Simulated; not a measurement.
# Li2− (doublet): correlated methods under varied settings at distance Li1–Li2 = 3.779 Å

Aim: run Li2− (doublet) at one geometry under a spread of methods and options, and see what each costs and gives.

Method: the settings change from run to run; program: unnamed code, Gaussian basis.

44 further runs of the same task are left out: 27 for a known fault of the program, 16 that didn't finish, 1 set aside as unsound or not needed.

### Step 1. The geometry

The geometry derives from a PBE0/def2-TZVPD stationary point (not a proven minimum). One bond is set to the value named and the two fragments are kept rigid.

2 atoms, charge -1, spin multiplicity 2.

Atoms are counted from 1 here; the program's logs count them from 0.

No contacts short enough for the rule that draws bonds.

As a file:

```xyz
2
charge -1, multiplicity 2
Li    0.0000    0.0000    0.0000
Li    0.0000    0.0000    3.7790
```

### Step 2. BCCD(T) on ROHF/STO-3G

Contents of in.yaml:

```yaml
crystal:
  periodic: [false, false, false]
  atoms:
    - {symbol: Li, position_ang: [0.000000, 0.000000, 0.000000]}
    - {symbol: Li, position_ang: [0.000000, 0.000000, 3.779000]}
basis:
  gaussian: {orbitals: STO-3G}
total_charge: -1
magnetization: {spin_polarized: false, initial_magnetization: 1}
correlation: {method: bccd_t, electrons: outside_noble_gas}
```

Started as:

```bash
$ dft run in.yaml --threads 1 --pin off --events-out ev --progress --plain --max-ram 2393MiB
```

Standard output, shortened:

```text
Functional definition: HF
  name "HF"
  cite "Fock, Z. Phys. 61, 126 (1930) doi:10.1007/BF01340294"
  parent pbe
[...]
119 factors; integrals over basis functions are off by at most 6.0e-4 eV
[...]
mean field -396.34482010 eV, -14.5654034865 hartree, gradient 2.5e-6 eV, S^2 0.750000; 7 other end points of the search recorded, 0 dependent functions left out
[...]
determinant -396.34482010 eV, -14.5654034865 hartree, with singles and doubles -397.45292569 eV, -14.6061256158 hartree
determinant -396.16736983 eV, -14.5588823093 hartree, with singles and doubles -397.51854549 eV, -14.6085370989 hartree
determinant -394.69448708 eV, -14.5047548666 hartree, with singles and doubles -396.19081582 eV, -14.5597439336 hartree
determinant -394.15249293 eV, -14.4848369489 hartree, with singles and doubles -395.59204635 eV, -14.5377395616 hartree
determinant -393.83842351 eV, -14.4732951108 hartree, with singles and doubles -396.45118476 eV, -14.5693123157 hartree
determinant -396.34482010 eV, -14.5654034865 hartree, with singles and doubles -397.52243822 eV, -14.6086801544 hartree
determinant -396.16736983 eV, -14.5588823093 hartree, with singles and doubles -397.52677506 eV, -14.6088395302 hartree
determinant -396.09890777 eV, -14.5563663749 hartree, with singles and doubles -397.51803832 eV, -14.6085184609 hartree
determinant -396.09890777 eV, -14.5563663749 hartree, with singles and doubles -397.52498609 eV, -14.6087737865 hartree
unrestricted determinant -396.86875388 eV, -14.5846576977 hartree, S^2 1.2865
2 core orbitals not correlated: weight in the atoms' cores, before any rotation towards them, 1.000 or more for the frozen orbitals, at most 0.000 for the correlated occupied ones
reference -396.16736983 eV, -14.5588823093 hartree; 2, 1 occupied and 6, 7 virtual orbitals, 119 factors
second order -0.62472584 eV of doubles, -0.11558798 eV of singles
cycle   1  -1.37871081 eV  change   -1.9e-2 eV  update   1.4e-2
[...]
cycle  10  -1.37429686 eV  change    2.9e-6 eV  update   1.7e-6
perturbative correction -0.00993722 eV, -0.0003651861 hartree
WARN: these amplitudes may be one of several solutions (largest doubles amplitude 0.24, level shift 0.37 eV)
Total energy: -397.55160391 eV, -14.6097519737 hartree
```

Run time: 0.42 s. Hardware: 1 thread of Arm Neoverse V1, shared host.

From the report: correlation -1.3842 eV; largest double amplitude 0.24. The report flags that the cluster equations may have other roots.

### Step 3. CASCI(1,8)/cc-pVDZ

Contents of in.yaml:

```yaml
crystal:
  periodic: [false, false, false]
  atoms:
    - {symbol: Li, position_ang: [0.000000, 0.000000, 0.000000]}
    - {symbol: Li, position_ang: [0.000000, 0.000000, 3.779000]}
basis:
  gaussian: {orbitals: cc-pVDZ}
total_charge: -1
magnetization: {spin_polarized: false, initial_magnetization: 1}
correlation: {active_space: {window: {electrons: 1, orbitals: 8}, fixed_orbitals: true}}
scf: {lower_state_search: full}
```

Launched as before.

Standard output:

```text
Functional definition: HF
  name "HF"
  cite "Fock, Z. Phys. 61, 126 (1930) doi:10.1007/BF01340294"
  parent pbe
  exchange = exact_x
  correlation = 0
260 factors; integrals over basis functions are off by at most 1.0e-3 eV
mean field evaluation 1: about -404.4895 eV, gradient 1.1e0 eV
mean field evaluation 2: about -404.4908 eV, gradient 1.1e0 eV
mean field evaluation 4: about -404.5249 eV, gradient 6.1e-2 eV
mean field evaluation 8: about -404.5250 eV, gradient 1.7e-6 eV
mean field evaluation 16: about -404.6372 eV, gradient 2.0e-3 eV
mean field evaluation 32: about -404.6345 eV, gradient 3.2e-1 eV
mean field evaluation 64: about -404.5250 eV, gradient 4.2e-4 eV
mean field -404.63719308 eV, -14.8701425729 hartree, gradient 8.6e-6 eV, S^2 0.750000; 9 other end points of the search recorded, 0 dependent functions left out
reference -404.63719308 eV, -14.8701425729 hartree; 4, 3 occupied and 24, 25 virtual orbitals, 260 factors
state -404.63719308 eV, -14.8701425729 hartree
Total energy: -404.63719308 eV, -14.8701425729 hartree
```

Run time: 0.15 s. Hardware: 1 thread of Arm Neoverse V1, shared host.

From the report: 4 determinants; active occupations 1.00, 0.00, 0.00, 0.00, 0.00, 0.00, 0.00, 0.00. With so small a space the active step adds no correlation: the energy is the mean field's.

### Step 4. HF/def2-SVP

Contents of in.yaml:

```yaml
crystal:
  periodic: [false, false, false]
  atoms:
    - {symbol: Li, position_ang: [0.000000, 0.000000, 0.000000]}
    - {symbol: Li, position_ang: [0.000000, 0.000000, 3.779000]}
basis:
  gaussian: {orbitals: def2-SVP}
total_charge: -1
magnetization: {spin_polarized: false, initial_magnetization: 1}
hamiltonian: {xc: hf}
output: {forces: true, orbitals: {seedname: orbitals}}
```

Launched as before.

Standard output, shortened:

```text
Functional definition: HF
  name "HF"
  cite "Fock, Z. Phys. 61, 126 (1930) doi:10.1007/BF01340294"
  parent pbe
[...]
259 factors; integrals over basis functions are off by at most 1.7e-4 eV
[...]
mean field -404.25030869 eV, -14.8559248335 hartree, gradient 4.1e-5 eV, S^2 0.750000; 3 other end points of the search recorded, 0 dependent functions left out
[...]
reference -404.25030869 eV, -14.8559248335 hartree; 4, 3 occupied and 14, 15 virtual orbitals, 259 factors
Total energy: -404.25030869 eV, -14.8559248335 hartree
Atom 0 at     0.000000     0.000000     0.000000 Å, force     0.000000    -0.000000     0.103266 eV/Å
Atom 1 at     0.000000     0.000000     3.779000 Å, force     0.000000    -0.000000    -0.103266 eV/Å
Dipole moment:    -0.000000     0.000000     0.434745 e Å
```

Wall time 0.12 s (1 thread of Arm Neoverse V1, shared host).

### Step 5. CASCI(3,2)/def2-SVPD

Contents of in.yaml:

```yaml
crystal:
  periodic: [false, false, false]
  atoms:
    - {symbol: Li, position_ang: [0.000000, 0.000000, 0.000000]}
    - {symbol: Li, position_ang: [0.000000, 0.000000, 3.779000]}
basis:
  gaussian: {orbitals: def2-SVPD}
total_charge: -1
magnetization: {spin_polarized: false, initial_magnetization: 1}
correlation: {active_space: {window: {electrons: 3, orbitals: 2}, fixed_orbitals: true, states: [{multiplicity: 2, weights: [0.5, 0.5]}], root: 1}}
output: {forces: true}
```

Launched as before.

Standard output, shortened:

```text
Functional definition: HF
  name "HF"
  cite "Fock, Z. Phys. 61, 126 (1930) doi:10.1007/BF01340294"
  parent pbe
[...]
543 factors; integrals over basis functions are off by at most 1.9e-7 eV
[...]
mean field -404.32842195 eV, -14.8587954429 hartree, gradient 2.8e-6 eV, S^2 0.750000; 10 other end points of the search recorded, 0 dependent functions left out
reference -404.32842195 eV, -14.8587954429 hartree; 4, 3 occupied and 20, 21 virtual orbitals, 543 factors
state -404.32842195 eV, -14.8587954429 hartree
state -402.01834366 eV, -14.7739016316 hartree
[...]
Total energy: -402.01834366 eV, -14.7739016316 hartree
Atom 0 at     0.000000     0.000000     0.000000 Å, force     0.000000    -0.000000    -0.179421 eV/Å
Atom 1 at     0.000000     0.000000     3.779000 Å, force     0.000000     0.000000     0.179421 eV/Å
Dipole moment:    -0.000000    -0.000000    -1.267337 e Å
```

Run time: 0.24 s. Hardware: 1 thread of Arm Neoverse V1, shared host.

From the report: 2 determinants; active occupations (of the averaged states) 1.50, 1.50.

### Step 6. CCSDT(Q)/B on ROHF/def2-TZVP

Contents of in.yaml:

```yaml
crystal:
  periodic: [false, false, false]
  atoms:
    - {symbol: Li, position_ang: [0.000000, 0.000000, 0.000000]}
    - {symbol: Li, position_ang: [0.000000, 0.000000, 3.779000]}
basis:
  gaussian: {orbitals: def2-TZVP}
total_charge: -1
magnetization: {spin_polarized: false, initial_magnetization: 1}
hamiltonian: {pseudopotentials: {relativity: scalar}}
correlation: {method: ccsdt_q_b, electrons: outside_noble_gas}
scf: {lower_state_search: full}
```

The command is unchanged.

Standard output, shortened:

```text
Functional definition: HF
  name "HF"
  cite "Fock, Z. Phys. 61, 126 (1930) doi:10.1007/BF01340294"
  parent pbe
[...]
474 factors; integrals over basis functions are off by at most 2.2e-7 eV
[...]
mean field -404.61936337 eV, -14.8694873428 hartree, gradient 3.1e-6 eV, S^2 0.750000; 14 other end points of the search recorded, 0 dependent functions left out
[...]
determinant -404.61936337 eV, -14.8694873428 hartree, with singles and doubles -405.59888685 eV, -14.9054841670 hartree
determinant -404.53481846 eV, -14.8663803750 hartree, with singles and doubles -405.63911650 eV, -14.9069625792 hartree
determinant -403.45413293 eV, -14.8266659142 hartree, with singles and doubles -404.78030229 eV, -14.8754017390 hartree
determinant -402.88956290 eV, -14.8059183483 hartree, with singles and doubles -404.03932181 eV, -14.8481712090 hartree
[...]
determinant -401.58162433 eV, -14.7578524923 hartree, with singles and doubles -403.40300252 eV, -14.8247869061 hartree
determinant -404.61936337 eV, -14.8694873428 hartree, with singles and doubles -405.63661579 eV, -14.9068706797 hartree
determinant -404.53481846 eV, -14.8663803750 hartree, with singles and doubles -405.63895498 eV, -14.9069566434 hartree
2 core orbitals not correlated: weight in the atoms' cores, before any rotation towards them, 1.000 or more for the frozen orbitals, at most 0.000 for the correlated occupied ones
reference -404.53481846 eV, -14.8663803750 hartree; 2, 1 occupied and 24, 25 virtual orbitals, 474 factors
second order -0.57783449 eV of doubles, -0.07182605 eV of singles
cycle   1  -0.90857029 eV  change   -2.5e-1 eV  update   1.0e-1
[...]
cycle  15  -1.13854840 eV  change    7.6e-8 eV  update   1.5e-7
perturbative correction 0.00000000 eV, 0.0000000000 hartree
Total energy: -405.67336686 eV, -14.9082212570 hartree
Relativity: scalar
```

Wall time 2 s (1 thread of Arm Neoverse V1, shared host).

From the report: correlation -1.1385 eV; T1 0.071; largest double amplitude 0.21.

### Step 7. BCCD(T)/cc-pVTZ-DK

Contents of in.yaml:

```yaml
crystal:
  periodic: [false, false, false]
  atoms:
    - {symbol: Li, position_ang: [0.000000, 0.000000, 0.000000]}
    - {symbol: Li, position_ang: [0.000000, 0.000000, 3.779000]}
basis:
  gaussian: {orbitals: cc-pVTZ-DK}
total_charge: -1
magnetization: {spin_polarized: true, initial_magnetization: 1}
hamiltonian: {xc: {name: PBE0}, pseudopotentials: {relativity: none}}
correlation: {method: bccd_t, electrons: outside_noble_gas}
output: {forces: true}
```

The command is unchanged.

Standard output, shortened:

```text
Functional definition: PBE0
  name "PBE0"
  cite "Adamo & Barone, J. Chem. Phys. 110, 6158 (1999) doi:10.1063/1.478522"
  cite "Perdew, Burke & Ernzerhof, Phys. Rev. Lett. 77, 3865 (1996) doi:10.1103/PhysRevLett.77.3865"
  parent pbe
[...]
363 factors; integrals over basis functions are off by at most 9.2e-4 eV
[...]
mean field -407.59902145 eV, -14.9789877576 hartree, gradient 5.5e-6 eV, S^2 0.929564; 12 other end points of the search recorded, 0 dependent functions left out
2 core orbitals not correlated: weight in the atoms' cores, before any rotation towards them, 1.000 or more for the frozen orbitals, at most 0.000 for the correlated occupied ones
reference -404.89895218 eV, -14.8797620424 hartree; 2, 1 occupied and 56, 57 virtual orbitals, 363 factors
second order -0.51715308 eV of doubles, -0.04783112 eV of singles
cycle   1  -0.67734622 eV  change   -1.1e-1 eV  update   7.0e-2
[...]
cycle  17  -0.85648050 eV  change    1.8e-7 eV  update   2.5e-7
perturbative correction -0.02972187 eV, -0.0010922585 hartree
[...]
WARN: the results are in doubt because the basis set is contracted for relativity, which is off
Total energy: -405.78515456 eV, -14.9123293789 hartree
Atom 0 at     0.000000     0.000000     0.000000 Å, force     0.000000     0.000000     0.234801 eV/Å
Atom 1 at     0.000000     0.000000     3.779000 Å, force     0.000000    -0.000000    -0.234801 eV/Å
Dipole moment:    -0.000000     0.000000     0.000000 e Å
In doubt: the basis set is contracted for relativity, which is off
```

Run time: 11 s. Hardware: 1 thread of Arm Neoverse V1, shared host; peak memory 0.29 GiB.

From the report: ⟨S²⟩ of the determinant 0.930 (pure doublet: 0.75); correlation -0.8862 eV; largest double amplitude 0.13. Mind the lines of doubt at the end of the log.

### Step 8. The runs in one table

 † marks a result that the program doubts.

```tsv
level	correlated	functions	energy (eV)	time
BCCD(T) on ROHF/STO-3G †	outside noble gas	10	-397.5516	0.42 s
CASCI(1,8)/cc-pVDZ		28	-404.6372	0.15 s
HF/def2-SVP		18	-404.2503	0.12 s
CASCI(3,2)/def2-SVPD (excited root 1 of an average)		24	-402.0183	0.24 s
CCSDT(Q)/B on ROHF/def2-TZVP (relativity set)	outside noble gas	28	-405.6734	2 s
BCCD(T)/cc-pVTZ-DK (on PBE0 orbitals) †	outside noble gas	60	-405.7852	11 s
```

### Step 9. What came out

| quantity | value |
| --- | --- |
| runs | 6 |
| quickest | HF/def2-SVP, 0.12 s |
| slowest | BCCD(T)/cc-pVTZ-DK (on PBE0 orbitals) †, 11 s |

**Reading.** Total energies in different bases, with other cores or another treatment of relativity can't be set against each other. BCCD(T)/cc-pVTZ-DK (on PBE0 orbitals) † took 92 times as long as HF/def2-SVP; the jobs differ in more than the method.
